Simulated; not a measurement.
Results of r²SCAN+rVV10 (plane waves, PAW) for chalcopyrite AgGaSe₂.

Settings: plane-wave cutoff 560 eV, 8×8×8 k mesh, Fermi–Dirac smearing 0.01 eV, no spin polarisation, scalar-relativistic PAW data made under PBE.

Cell (relaxed at this level):

```
AgGaSe2
1.0
   -2.99481     2.99481     5.45687
    2.99481    -2.99481     5.45687
    2.99481     2.99481    -5.45687
Ga Ag Se
2 2 4
Direct
  0.50000   0.50000   0.00000
  0.25000   0.75000   0.50000
  0.00000   0.00000   0.00000
  0.75000   0.25000   0.50000
  0.87500   0.84371   0.46871
  0.15629   0.62500   0.03129
  0.37500   0.40629   0.53129
  0.59371   0.12500   0.96871
```

### Question
Give the computed bulk modulus, band gap and pressure derivative B′ of the bulk modulus.

### Answer

* **bulk modulus**: 60.6 GPa
* **band gap**: 0.84 eV
* **pressure derivative B′ of the bulk modulus**: 4.6

Measured, for comparison: band gap 1.83 eV (temperature not stated, no zero-point or thermal correction, direct or pseudo-direct at Γ; as tabulated in Ghosh et al. (2024), arXiv:2401.16805).

Note: the bulk modulus comes from volumes at which shape and atoms were relaxed.

Spin–orbit coupling is not included.

The computed numbers hold no vibrational or temperature effects.

Cost on a shared machine: around 80 core-minutes (rough).
